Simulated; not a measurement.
In HSE06 (plane waves, PAW), BaTiO3 in the cubic perovskite structure (Pm-3m) relaxes to a = 3.977 Å. Ba has 12 nearest neighbours from 2.81 Å (cuboctahedral); Ti has 6 nearest neighbours from 1.99 Å (octahedral).

It is gapped at this level: 3.26 eV (indirect). The valence maximum lies at R and the conduction minimum at Γ. Gap from HSE06 with spin–orbit coupling: 3.23 eV (at the special points and the edges found without it).

The bulk modulus is 186 GPa. Bader charges are Ba +1.59, Ti +2.40, O -1.33 e.

Measured, for comparison: gap (eV) 3.20 [temperature not stated; as given in Yu-ichiro Matsushita, Kazuma Nakamura, Atsushi Oshiyama, Physical Review B (2011), arXiv:1104.2769] against 3.26 (3.23 with spin–orbit coupling); a (Å) 4.001 [high temperature; as given in Yubo Zhang, Jianwei Sun, John P. Perdew et al., Physical review. B. (2017), arXiv:1702.04817] against 3.977; B₀ (GPa) 162 [temperature not stated; as given in Yu-ichiro Matsushita, Kazuma Nakamura, Atsushi Oshiyama, Physical Review B (2011), arXiv:1104.2769] against 186. The calculation is for a static lattice.

This is a known high-temperature phase of the composition, computed here at zero pressure and temperature. The HSE06 relaxation kept the symmetry of its start; its stability against distortions is not shown here. The run is not spin-polarised. The hybrid was solved on a coarse mesh, the path and, where they were found, the r²SCAN edge points; its band edges are the extreme levels among these. Scalar-relativistic: spin–orbit coupling is off unless named, which matters more the heavier the elements.

Potentials: the earlier of the program's two PAW sets. The files were generated under PBE; for other functionals the program regenerates the frozen cores, and for LDA and PBEsol the local potential too.
